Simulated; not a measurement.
# CHSi+ (triplet): inputs that go wrong

3 inputs are run for CHSi+ (triplet) as typed; the log has to tell whether the result can be used and what must change.

Program: an electronic-structure code, Gaussian basis. Level of theory: the settings change from run to run. These are calculated values, not measurements.

16 further runs of the same task are left out: 7 that didn't finish, 9 set aside as unsound or not needed.

### 1 The geometry

The geometry is a PBE0/def2-TZVP stationary point (not a proven minimum) of the parent state, kept for this charge and spin.

3 atoms, charge 1, spin multiplicity 3.

Atoms are counted from 1 here; the program's logs count them from 0.

Bond lengths: Si1–C2 1.682 Å, C2–H3 1.079 Å. Angles: Si1–C2–H3 180.0°.

### 2 Attempt 1

The input, in.yaml:

```yaml
crystal:
  periodic: [false, false, false]
  atoms:
    - {symbol: Si, position_ang: [0.000000, 0.000000, 1.481442]}
    - {symbol: C, position_ang: [0.000000, 0.000000, -0.201009]}
    - {symbol: H, position_ang: [0.000000, 0.000000, -1.280432]}
basis:
  gaussian: {orbitals: 6-31G}
total_charge: 1
magnetization: {spin_polarized: false, initial_magnetization: 2}
correlation: {method: fic_mrcisd_q, electrons: outside_noble_gas, active_space: {window: {electrons: 5, orbitals: 4}}}
```

Command:

```sh
$ dft run in.yaml --threads 1 --pin off --events-out ev --progress --plain --max-ram 2393MiB
```

Standard output:

```text
Functional definition: HF
  name "HF"
  cite "Fock, Z. Phys. 61, 126 (1930) doi:10.1007/BF01340294"
  parent pbe
  exchange = exact_x
  correlation = 0
299 factors; integrals over basis functions are off by at most 2.4e-4 eV
mean field evaluation 1: about -8888.6386 eV, gradient 3.3e1 eV
mean field evaluation 2: about -8888.6419 eV, gradient 3.3e1 eV
mean field evaluation 4: about -8894.9620 eV, gradient 1.1e1 eV
mean field evaluation 8: about -8895.7959 eV, gradient 3.4e-2 eV
mean field evaluation 16: about -8893.2118 eV, gradient 6.9e0 eV
mean field evaluation 32: about -8893.6968 eV, gradient 1.5e-6 eV
mean field evaluation 64: about -8895.7693 eV, gradient 1.2e0 eV
mean field -8895.79518143 eV, -326.9144431312 hartree, gradient 9.9e-7 eV, S^2 2.000000; 4 other end points of the search recorded, 0 dependent functions left out
reference -8895.79518143 eV, -326.9144431312 hartree; 11, 9 occupied and 13, 15 virtual orbitals, 299 factors
Error: 5 electrons in 4 orbitals form no window around the highest filled level of the reference
```

It took 0.24 s on 1 thread of Arm Neoverse V2, shared host.

**Diagnosis.** The run stopped with an error. The active window can't be built from these electrons and orbitals. Fix: choose counts that fit the spin, the electrons and the basis.

### 3 Attempt 2

The input, in.yaml:

```yaml
crystal:
  periodic: [false, false, false]
  atoms:
    - {symbol: Si, position_ang: [0.000000, 0.000000, 1.481442]}
    - {symbol: C, position_ang: [0.000000, 0.000000, -0.201009]}
    - {symbol: H, position_ang: [0.000000, 0.000000, -1.280432]}
basis:
  gaussian: {orbitals: aug-cc-pVDZ, fitting: {mean_field: def2-universal-jkfit}}
total_charge: 1
magnetization: {spin_polarized: false, initial_magnetization: 2}
correlation: {method: sc_nevpt2, electrons: valence, active_space: {window: {electrons: 4, orbitals: 4}, states: [{multiplicity: 3, weights: [1, 1]}], root: 2}}
```

Launched as before.

Standard output:

```text
Error: the active space averages no state 2, counted from zero
```

It took 0.03 s on 1 thread of Arm Neoverse V2, shared host.

Diagnosis: The run was refused. The root asked for lies beyond the states averaged. To mend it, average more states or name a lower root.

### 4 Attempt 3

The input, in.yaml:

```yaml
crystal:
  periodic: [false, false, false]
  atoms:
    - {symbol: Si, position_ang: [0.000000, 0.000000, 1.481442]}
    - {symbol: C, position_ang: [0.000000, 0.000000, -0.201009]}
    - {symbol: H, position_ang: [0.000000, 0.000000, -1.280432]}
basis:
  gaussian: {orbitals: 6-31G}
total_charge: 1
magnetization: {spin_polarized: false, initial_magnetization: 2}
correlation: {method: ccsd(t), electrons: outside_noble_gas}
scf: {lower_state_search: off}
```

Same command.

Standard output:

```text
Error: YAML parse error: error: line 11 column 23: unknown variant `ccsd(t)`, expected one of mp2, rpa, ccsd, ccsd_t, bccd, bccd_t, ccsdt, ccsdt_q, ccsdt_q_b, ccsdtq, fci, sc_nevpt2, fic_nevpt4_sd, fic_mrcisd_q, fic_mrcisd_q_relaxed
  --> <input>:11:23
   |
 9 | total_charge: 1
10 | magnetization: {spin_polarized: false, initial_magnetization: 2}
11 | correlation: {method: ccsd(t), electrons: outside_noble_gas}
   |                       ^ unknown variant `ccsd(t)`, expected one of mp2, rpa, ccsd, ccsd_t, bccd, bccd_t, ccsdt, ccsdt_q, ccsdt_q_b, ccsdtq, fci, sc_nevpt2, fic_nevpt4_sd, fic_mrcisd_q, fic_mrcisd_q_relaxed
12 | scf: {lower_state_search: off}
   |
```

It took 0.03 s on 1 thread of Arm Neoverse V2, shared host.

Diagnosis: The run was refused. The method's name isn't one that the program knows. Fix: name one from the list in the message.

### 5 Summary

```tsv
attempt	level	ended	cause	time
1	MRCISD+Q(5,4)/6-31G	stopped by an error	the active window can't be built from these electrons and orbitals	0.24 s
2	NEVPT2(4,4)/aug-cc-pVDZ	refused	the root asked for lies beyond the states averaged	0.03 s
3	'ccsd(t)'/6-31G	refused	the method's name isn't one that the program knows	0.03 s
```

1 stopped by an error, 2 refused.
